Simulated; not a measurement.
**C5H6S: single points with varied inputs**

How do the results and run time of C5H6S respond when the settings are drawn wide?

Computed with an electronic-structure code, Gaussian basis. Level: the settings change from run to run.

### Step 1. The geometry

An earlier PBE0-D4 in a triple-zeta def2 set relaxation fixed the geometry.

SMILES `Cc1cccs1`, 12 atoms, charge 0, spin multiplicity 1.

Atoms are counted from 1 here; the program's logs count them from 0.

Bond lengths: C1–C2 1.489 Å, C1–H7 1.091 Å, C1–H8 1.093 Å, C1–H9 1.093 Å, C2–C3 1.365 Å, C2–S6 1.718 Å, C3–C4 1.418 Å, C3–H10 1.083 Å, C4–C5 1.361 Å, C4–H11 1.082 Å, C5–S6 1.708 Å, C5–H12 1.079 Å. Angles: C2–C1–H7 109.7°, C2–C1–H8 111.9°, C2–C1–H9 111.9°, H7–C1–H8 107.9°, H7–C1–H9 107.9°, H8–C1–H9 107.5°, C1–C2–C3 128.3°, C1–C2–S6 121.6°, C3–C2–S6 110.1°, C2–C3–C4 113.4°, C2–C3–H10 122.6°, C4–C3–H10 124.0°, C3–C4–C5 112.5°, C3–C4–H11 124.1°, C5–C4–H11 123.4°, C4–C5–S6 111.2°, C4–C5–H12 128.4°, S6–C5–H12 120.4° and more.

Coordinates:

```
C    -0.17359   -0.62857    1.89617
C    -0.13857   -0.09014    0.50834
C     0.72921   -0.40215   -0.49787
C     0.47404    0.30243   -1.70166
C    -0.58928    1.14517   -1.59521
S    -1.27553    1.07846   -0.03246
H     0.63262   -1.35126    2.03002
H    -1.11786   -1.13501    2.11266
H    -0.04495    0.16000    2.64220
H     1.53048   -1.12027   -0.37492
H     1.05567    0.18757   -2.60680
H    -1.00523    1.79876   -2.34647
```

### Step 2. wB97M-V/def2-SVPD

Set apart from the defaults: charge +1, multiplicity 2, atoms shaken by 0.03 Å.

in.yaml reads:

```yaml
crystal:
  periodic: [false, false, false]
  atoms:
    - {symbol: C, position_ang: [-0.213442, -0.673493, 1.881248]}
    - {symbol: C, position_ang: [-0.140508, -0.074023, 0.505837]}
    - {symbol: C, position_ang: [0.728588, -0.399130, -0.520240]}
    - {symbol: C, position_ang: [0.454301, 0.323158, -1.694103]}
    - {symbol: C, position_ang: [-0.566613, 1.091320, -1.581872]}
    - {symbol: S, position_ang: [-1.229492, 1.086524, -0.032270]}
    - {symbol: H, position_ang: [0.625268, -1.342404, 2.005717]}
    - {symbol: H, position_ang: [-1.130579, -1.171857, 2.098020]}
    - {symbol: H, position_ang: [-0.056920, 0.174663, 2.630837]}
    - {symbol: H, position_ang: [1.530712, -1.058315, -0.368208]}
    - {symbol: H, position_ang: [1.030708, 0.177975, -2.590982]}
    - {symbol: H, position_ang: [-1.002156, 1.805429, -2.310020]}
basis:
  gaussian: {orbitals: def2-SVPD}
total_charge: 1
magnetization: {spin_polarized: true, initial_magnetization: 1}
hamiltonian: {xc: {name: wB97M-V}}
output: {forces: true}
```

Command:

```bash
$ dft run in.yaml --threads 4 --pin off --events-out ev --progress --plain --max-ram 10444MiB
```

The log of the run:

```text
Functional definition: wB97M-V
  name "wB97M-V"
  cite "Mardirossian & Head-Gordon, J. Chem. Phys. 144, 214110 (2016) doi:10.1063/1.4952647"
  cite "Becke, J. Chem. Phys. 107, 8554 (1997) doi:10.1063/1.475007"
  cite "Vydrov & Van Voorhis, J. Chem. Phys. 133, 244103 (2010) doi:10.1063/1.3521275"
  # Of w^i u^j: cxij and so on, Table III.
  parameter omega = 0.3/bohr
  parameter cx = 0.15
  parameter cx01 = 1.007
  parameter cx10 = 0.259
  parameter css00 = 0.443
  parameter css04 = -1.437
  parameter css10 = -4.535
  parameter css20 = -3.390
  parameter css43 = 4.278
  parameter cos00 = 1.000
  parameter cos10 = 1.358
  parameter cos20 = 2.924
  parameter cos21 = -8.812
  parameter cos60 = -1.390
  parameter cos61 = 9.142
  parameter b = 6.0
  parameter c = 0.01
  gx(w, u) = 1 - cx + cx01*u + cx10*w
  gss(w, u) = css00 + css04*u^4 + css10*w + css20*w^2 + css43*w^4*u^3
  gos(w, u) = cos00 + cos10*w + (cos20 + cos21*u)*w^2 + (cos60 + cos61*u)*w^6
  exchange = spin_sum(e_x_unif_sr(omega)*gx(b97_w, b97_u_x)) + cx*exact_x_sr(omega) + exact_x_lr(omega)
  correlation = spin_sum(e_c_pw_mod_same_spin*gss(b97_w, b97_u_same))
      + integral(e_c_pw_mod_opposite_spin*gos(b97_w_opposite, b97_u_opposite)) + vv10(b, c)
1499 factors; their error is unknown
563 factors; integrals over basis functions are off by at most 1.6e-5 eV
mean field evaluation 1: about -16090.5256 eV, gradient 4.0e1 eV
mean field evaluation 2: about -16091.7256 eV, gradient 3.7e1 eV
mean field evaluation 4: about -16098.6188 eV, gradient 2.5e0 eV
mean field evaluation 8: about -16098.7963 eV, gradient 6.9e-1 eV
mean field evaluation 16: about -16098.9694 eV, gradient 1.4e-3 eV
mean field -16098.96942907 eV, -591.6262142449 hartree, gradient 1.7e-5 eV, S^2 0.763102; 2 other end points of the search recorded, 0 dependent functions left out
the calculation of the forces begins
reference -16098.96949525 eV, -591.6262166771 hartree; 26, 25 occupied and 149, 150 virtual orbitals, 1499 factors
Total energy: -16098.96949525 eV, -591.6262166771 hartree
Atom 0 at    -0.213442    -0.673493     1.881248 Å, force     1.672353     2.157341    -0.199044 eV/Å
Atom 1 at    -0.140508    -0.074023     0.505837 Å, force    -1.667418    -0.292732     2.419074 eV/Å
Atom 2 at     0.728588    -0.399130    -0.520240 Å, force     0.654998     0.668113    -2.000237 eV/Å
Atom 3 at     0.454301     0.323158    -1.694103 Å, force     5.341520    -4.564107    -0.632626 eV/Å
Atom 4 at    -0.566613     1.091320    -1.581872 Å, force    -4.440283     4.540879    -0.918051 eV/Å
Atom 5 at    -1.229492     1.086524    -0.032270 Å, force    -2.153816     0.889662     1.956299 eV/Å
Atom 6 at     0.625268    -1.342404     2.005717 Å, force     0.289709    -0.488179     0.133237 eV/Å
Atom 7 at    -1.130579    -1.171857     2.098020 Å, force    -1.108636    -0.402567     0.124719 eV/Å
Atom 8 at    -0.056920     0.174663     2.630837 Å, force    -0.379390    -0.888135    -0.660663 eV/Å
Atom 9 at     1.530712    -1.058315    -0.368208 Å, force     1.223307    -1.110922     0.014708 eV/Å
Atom 10 at     1.030708     0.177975    -2.590982 Å, force     0.251398     0.050844    -0.433950 eV/Å
Atom 11 at    -1.002156     1.805429    -2.310020 Å, force     0.316258    -0.560198     0.196534 eV/Å
Dipole moment:     0.223550    -0.141218    -0.078305 e Å
```

Wall time 39 s (4 threads of Arm Neoverse V1, shared host); peak memory 1.2 GiB.

Largest force 7.054 eV/Å, ⟨S²⟩ 0.763.

### Step 3. HSE06/def2-TZVP

Options: density fitting with def2-universal-jkfit, D4 dispersion.

in.yaml reads:

```yaml
crystal:
  periodic: [false, false, false]
  atoms:
    - {symbol: C, position_ang: [-0.173593, -0.628566, 1.896175]}
    - {symbol: C, position_ang: [-0.138574, -0.090138, 0.508343]}
    - {symbol: C, position_ang: [0.729212, -0.402146, -0.497871]}
    - {symbol: C, position_ang: [0.474045, 0.302426, -1.701660]}
    - {symbol: C, position_ang: [-0.589283, 1.145166, -1.595212]}
    - {symbol: S, position_ang: [-1.275527, 1.078461, -0.032464]}
    - {symbol: H, position_ang: [0.632624, -1.351265, 2.030022]}
    - {symbol: H, position_ang: [-1.117863, -1.135005, 2.112662]}
    - {symbol: H, position_ang: [-0.044953, 0.160002, 2.642196]}
    - {symbol: H, position_ang: [1.530475, -1.120267, -0.374924]}
    - {symbol: H, position_ang: [1.055666, 0.187574, -2.606800]}
    - {symbol: H, position_ang: [-1.005230, 1.798757, -2.346467]}
basis:
  gaussian: {orbitals: def2-TZVP, fitting: {mean_field: def2-universal-jkfit}}
hamiltonian: {xc: {name: HSE06}, dispersion: d4}
output: {forces: true}
```

Same command.

The log of the run:

```text
Functional definition: HSE06
  name "HSE06"
  cite "Heyd, Scuseria & Ernzerhof, J. Chem. Phys. 118, 8207 (2003) doi:10.1063/1.1564060"
  cite "Krukau, Vydrov, Izmaylov & Scuseria, J. Chem. Phys. 125, 224106 (2006) doi:10.1063/1.2404663"
  cite "Heyd & Scuseria, J. Chem. Phys. 120, 7274 (2004) doi:10.1063/1.1668634"
  cite "Ernzerhof & Perdew, J. Chem. Phys. 109, 3313 (1998) doi:10.1063/1.476928"
  cite "Perdew, Burke & Ernzerhof, Phys. Rev. Lett. 77, 3865 (1996) doi:10.1103/PhysRevLett.77.3865"
  parent pbe
  parameter a = 0.25
  parameter omega = 0.11/bohr
  # The whole range is PBE's own exchange, as in plane waves. The composition of these papers is wPBEh.
  exchange = pbe_x - a*pbe_x_sr(omega) + a*exact_x_sr(omega)
  correlation = pbe_c
611 factors; integrals over basis functions are off by at most 3.4e-1 eV
611 factors; integrals over basis functions are off by at most 1.8e-7 eV
mean field evaluation 1: about -16093.5350 eV, gradient 8.1e1 eV
mean field evaluation 2: about -16061.1078 eV, gradient 1.4e2 eV
mean field evaluation 4: about -16108.9489 eV, gradient 1.6e1 eV
mean field evaluation 8: about -16109.6306 eV, gradient 3.2e-1 eV
mean field evaluation 16: about -16109.6308 eV, gradient 4.6e-5 eV
mean field -16109.63084971 eV, -592.0180142268 hartree, gradient 4.6e-5 eV, S^2 0.000000; 0 other end points of the search recorded, 0 dependent functions left out
the calculation of the forces begins
reference -16109.63088989 eV, -592.0180157035 hartree; 26, 26 occupied and 202, 202 virtual orbitals, 611 factors
Total energy: -16109.88235862 eV, -592.0272570087 hartree
Atom 0 at    -0.173593    -0.628566     1.896175 Å, force    -0.000622     0.000421    -0.000334 eV/Å
Atom 1 at    -0.138574    -0.090138     0.508343 Å, force    -0.003738    -0.005527     0.021130 eV/Å
Atom 2 at     0.729212    -0.402146    -0.497871 Å, force     0.010879    -0.003451    -0.014506 eV/Å
Atom 3 at     0.474045     0.302426    -1.701660 Å, force     0.013771    -0.009743    -0.003941 eV/Å
Atom 4 at    -0.589283     1.145166    -1.595212 Å, force    -0.009550     0.011781    -0.010651 eV/Å
Atom 5 at    -1.275527     1.078461    -0.032464 Å, force    -0.014088     0.009184     0.006372 eV/Å
Atom 6 at     0.632624    -1.351265     2.030022 Å, force     0.002094    -0.002169     0.000855 eV/Å
Atom 7 at    -1.117863    -1.135005     2.112662 Å, force    -0.002838    -0.001723     0.001744 eV/Å
Atom 8 at    -0.044953     0.160002     2.642196 Å, force     0.000371     0.002038     0.003407 eV/Å
Atom 9 at     1.530475    -1.120267    -0.374924 Å, force     0.002925    -0.002196     0.000058 eV/Å
Atom 10 at     1.055666     0.187574    -2.606800 Å, force     0.001659    -0.000142    -0.002868 eV/Å
Atom 11 at    -1.005230     1.798757    -2.346467 Å, force    -0.000864     0.001526    -0.001266 eV/Å
Dipole moment:     0.086130    -0.093671     0.053228 e Å
```

Wall time 3.3 s (4 threads of Arm Neoverse V1, shared host); peak memory 0.61 GiB.

Largest force 0.022 eV/Å, dipole 0.66 D.

### Step 4. PBE0-DH/6-31G

Set apart from the defaults: unrestricted orbitals, density fitting with cc-pVTZ-jkfit, the search for lower states set to full.

Edit in.yaml of step 3 so:

```diff
@@ -16,4 +16,6 @@
 basis:
-  gaussian: {orbitals: def2-TZVP, fitting: {mean_field: def2-universal-jkfit}}
-hamiltonian: {xc: {name: HSE06}, dispersion: d4}
+  gaussian: {orbitals: 6-31G, fitting: {mean_field: cc-pVTZ-jkfit}}
+magnetization: {spin_polarized: true, initial_magnetization: 0}
+hamiltonian: {xc: {name: PBE0-DH}}
+scf: {lower_state_search: full}
 output: {forces: true}
```

Launched as before.

The log of the run:

```text
Functional definition: PBE0-DH
  name "PBE0-DH"
  cite "Brémond & Adamo, J. Chem. Phys. 135, 024106 (2011) doi:10.1063/1.3604569"
  cite "Perdew, Burke & Ernzerhof, Phys. Rev. Lett. 77, 3865 (1996) doi:10.1103/PhysRevLett.77.3865"
  parameter a = 1/2
  parameter c = 1/8
  exchange = (1 - a)*pbe_x + a*exact_x
  correlation = (1 - c)*pbe_c + c*(mp2_os + mp2_ss)
696 factors; integrals over basis functions are off by at most 2.3e-3 eV
mean field evaluation 1: about -16096.8638 eV, gradient 2.6e1 eV
mean field evaluation 2: about -16096.8602 eV, gradient 2.6e1 eV
mean field evaluation 4: about -16100.2612 eV, gradient 3.4e0 eV
mean field evaluation 8: about -16100.3295 eV, gradient 4.6e-2 eV
mean field evaluation 16: about -16100.3296 eV, gradient 6.5e-6 eV
mean field -16100.32955530 eV, -591.6761979618 hartree, gradient 6.5e-6 eV, S^2 0.000000; 2 other end points of the search recorded, 0 dependent functions left out
10 core orbitals not correlated: weight in the atoms' cores, before any rotation towards them, 1.000 or more for the frozen orbitals, at most 0.000 for the correlated occupied ones
reference -16100.32956837 eV, -591.6761984422 hartree; 16, 16 occupied and 44, 44 virtual orbitals, 696 factors
second order -17.34645353 eV of doubles, -0.00000000 eV of singles
the calculation of the forces begins
Total energy: -16102.49787506 eV, -591.7558822434 hartree
Atom 0 at    -0.173593    -0.628566     1.896175 Å, force    -0.024474     0.002900     0.041418 eV/Å
Atom 1 at    -0.138574    -0.090138     0.508343 Å, force     1.140256    -1.215037     0.647948 eV/Å
Atom 2 at     0.729212    -0.402146    -0.497871 Å, force     0.406323    -0.424247     0.208619 eV/Å
Atom 3 at     0.474045     0.302426    -1.701660 Å, force     0.217204     0.042259    -0.545798 eV/Å
Atom 4 at    -0.589283     1.145166    -1.595212 Å, force     0.579460     0.257511    -1.813307 eV/Å
Atom 5 at    -1.275527     1.078461    -0.032464 Å, force    -2.252567     1.351612     1.286439 eV/Å
Atom 6 at     0.632624    -1.351265     2.030022 Å, force    -0.016244     0.014915    -0.003555 eV/Å
Atom 7 at    -1.117863    -1.135005     2.112662 Å, force     0.024559    -0.001140    -0.004139 eV/Å
Atom 8 at    -0.044953     0.160002     2.642196 Å, force     0.009264    -0.019927    -0.011709 eV/Å
Atom 9 at     1.530475    -1.120267    -0.374924 Å, force    -0.085361     0.075265    -0.009423 eV/Å
Atom 10 at     1.055666     0.187574    -2.606800 Å, force    -0.067278     0.018180     0.092825 eV/Å
Atom 11 at    -1.005230     1.798757    -2.346467 Å, force     0.068857    -0.102291     0.110681 eV/Å
Dipole moment:     0.133193    -0.121874     0.026198 e Å
```

Run time: 3.8 s. Hardware: 4 threads of Arm Neoverse V1, shared host.

Largest force 2.925 eV/Å, dipole 0.88 D, ⟨S²⟩ 0.000.

### Step 5. rPW86-PBE/def2-mTZVPP

Set apart from the defaults: charge +1, multiplicity 2, atoms shaken by 0.03 Å, D4 dispersion.

in.yaml reads:

```yaml
crystal:
  periodic: [false, false, false]
  atoms:
    - {symbol: C, position_ang: [-0.129884, -0.661518, 1.890821]}
    - {symbol: C, position_ang: [-0.131590, -0.145280, 0.514901]}
    - {symbol: C, position_ang: [0.677033, -0.422467, -0.479523]}
    - {symbol: C, position_ang: [0.459678, 0.269716, -1.707415]}
    - {symbol: C, position_ang: [-0.584227, 1.211844, -1.537090]}
    - {symbol: S, position_ang: [-1.289993, 1.044847, -0.017244]}
    - {symbol: H, position_ang: [0.640589, -1.392111, 2.023223]}
    - {symbol: H, position_ang: [-1.155076, -1.157294, 2.125858]}
    - {symbol: H, position_ang: [-0.042730, 0.125297, 2.612801]}
    - {symbol: H, position_ang: [1.566750, -1.154392, -0.418642]}
    - {symbol: H, position_ang: [1.085885, 0.198843, -2.535994]}
    - {symbol: H, position_ang: [-1.006481, 1.727591, -2.312612]}
basis:
  gaussian: {orbitals: def2-mTZVPP}
total_charge: 1
magnetization: {spin_polarized: true, initial_magnetization: 1}
hamiltonian: {xc: {name: rPW86-PBE}, dispersion: d4}
```

The command is unchanged.

The log of the run:

```text
Functional definition: rPW86-PBE
  name "rPW86-PBE"
  cite "Murray, Lee & Langreth, J. Chem. Theory Comput. 5, 2754 (2009) doi:10.1021/ct900365q"
  cite "Perdew, Burke & Ernzerhof, Phys. Rev. Lett. 77, 3865 (1996) doi:10.1103/PhysRevLett.77.3865"
  parent pbe
  exchange = rpw86_x
  correlation = pbe_c
1516 factors; their error is unknown
mean field evaluation 1: about -16099.2979 eV, gradient 8.1e1 eV
mean field evaluation 2: about -15919.3175 eV, gradient 1.9e2 eV
mean field evaluation 4: about -16118.5631 eV, gradient 5.0e1 eV
mean field evaluation 8: about -16132.7440 eV, gradient 1.1e0 eV
mean field evaluation 16: about -16132.7105 eV, gradient 1.6e-2 eV
mean field evaluation 32: about -16132.6744 eV, gradient 2.5e0 eV
mean field -16132.71047714 eV, -592.8661748909 hartree, gradient 4.1e-5 eV, S^2 0.756313; 3 other end points of the search recorded, 0 dependent functions left out
reference -16132.71057877 eV, -592.8661786258 hartree; 26, 25 occupied and 126, 127 virtual orbitals, 1516 factors
Total energy: -16133.03987940 eV, -592.8782802009 hartree
```

Wall time 7 s (4 threads of Arm Neoverse V1, shared host); peak memory 0.34 GiB.

⟨S²⟩ 0.756.

### Step 6. B3LYP/aug-cc-pVDZ

Set apart from the defaults: D3(BJ) with three-body dispersion, high accuracy.

in.yaml reads:

```yaml
crystal:
  periodic: [false, false, false]
  atoms:
    - {symbol: C, position_ang: [-0.173593, -0.628566, 1.896175]}
    - {symbol: C, position_ang: [-0.138574, -0.090138, 0.508343]}
    - {symbol: C, position_ang: [0.729212, -0.402146, -0.497871]}
    - {symbol: C, position_ang: [0.474045, 0.302426, -1.701660]}
    - {symbol: C, position_ang: [-0.589283, 1.145166, -1.595212]}
    - {symbol: S, position_ang: [-1.275527, 1.078461, -0.032464]}
    - {symbol: H, position_ang: [0.632624, -1.351265, 2.030022]}
    - {symbol: H, position_ang: [-1.117863, -1.135005, 2.112662]}
    - {symbol: H, position_ang: [-0.044953, 0.160002, 2.642196]}
    - {symbol: H, position_ang: [1.530475, -1.120267, -0.374924]}
    - {symbol: H, position_ang: [1.055666, 0.187574, -2.606800]}
    - {symbol: H, position_ang: [-1.005230, 1.798757, -2.346467]}
basis:
  gaussian: {orbitals: aug-cc-pVDZ}
hamiltonian: {xc: {name: B3LYP}, dispersion: d3bjatm}
accuracy: high
output: {forces: true}
```

Same command.

The log of the run:

```text
Functional definition: B3LYP
  name "B3LYP"
  cite "Stephens, Devlin, Chabalowski & Frisch, J. Phys. Chem. 98, 11623 (1994) doi:10.1021/j100096a001"
  cite "Becke, Phys. Rev. A 38, 3098 (1988) doi:10.1103/PhysRevA.38.3098"
  cite "Lee, Yang & Parr, Phys. Rev. B 37, 785 (1988) doi:10.1103/PhysRevB.37.785"
  cite "Vosko, Wilk & Nusair, Can. J. Phys. 58, 1200 (1980) doi:10.1139/p80-159"
  parameter a0 = 0.2
  parameter ax = 0.72
  parameter ac = 0.81
  exchange = (1 - a0 - ax)*slater_x + ax*b88_x + a0*exact_x
  correlation = (1 - ac)*vwn_rpa_c + ac*lyp_c
3776 factors; integrals over basis functions are off by at most 3.3e-9 eV
mean field evaluation 1: about -16098.9201 eV, gradient 8.7e1 eV
mean field evaluation 2: about -16054.1460 eV, gradient 1.5e2 eV
mean field evaluation 4: about -16117.9973 eV, gradient 1.8e1 eV
mean field evaluation 8: about -16119.0221 eV, gradient 1.0e0 eV
mean field evaluation 16: about -16119.0251 eV, gradient 2.8e-4 eV
mean field -16119.02507803 eV, -592.3632457499 hartree, gradient 1.9e-8 eV, S^2 0.000000; 0 other end points of the search recorded, 0 dependent functions left out
the calculation of the forces begins
reference -16119.02513202 eV, -592.3632477340 hartree; 26, 26 occupied and 170, 170 virtual orbitals, 3776 factors
Total energy: -16119.58771431 eV, -592.3839222520 hartree
Atom 0 at    -0.173593    -0.628566     1.896175 Å, force    -0.011355    -0.032581     0.102226 eV/Å
Atom 1 at    -0.138574    -0.090138     0.508343 Å, force     0.206324    -0.316191     0.352887 eV/Å
Atom 2 at     0.729212    -0.402146    -0.497871 Å, force     0.335407    -0.278772    -0.002391 eV/Å
Atom 3 at     0.474045     0.302426    -1.701660 Å, force     0.293433    -0.106689    -0.337065 eV/Å
Atom 4 at    -0.589283     1.145166    -1.595212 Å, force    -0.019882     0.250324    -0.573204 eV/Å
Atom 5 at    -1.275527     1.078461    -0.032464 Å, force    -0.993620     0.590040     0.582666 eV/Å
Atom 6 at     0.632624    -1.351265     2.030022 Å, force     0.161520    -0.143504     0.023258 eV/Å
Atom 7 at    -1.117863    -1.135005     2.112662 Å, force    -0.191953    -0.103573     0.048560 eV/Å
Atom 8 at    -0.044953     0.160002     2.642196 Å, force     0.025305     0.158538     0.155852 eV/Å
Atom 9 at     1.530475    -1.120267    -0.374924 Å, force     0.167139    -0.147650     0.021137 eV/Å
Atom 10 at     1.055666     0.187574    -2.606800 Å, force     0.127676    -0.023334    -0.203156 eV/Å
Atom 11 at    -1.005230     1.798757    -2.346467 Å, force    -0.099993     0.153394    -0.170771 eV/Å
Dipole moment:     0.087625    -0.096686     0.057573 e Å
```

It took 15 s on 4 threads of Arm Neoverse V1, shared host; peak memory 1.2 GiB.

Largest force 1.294 eV/Å, dipole 0.69 D.

(Part 1 of 2 ends here.)
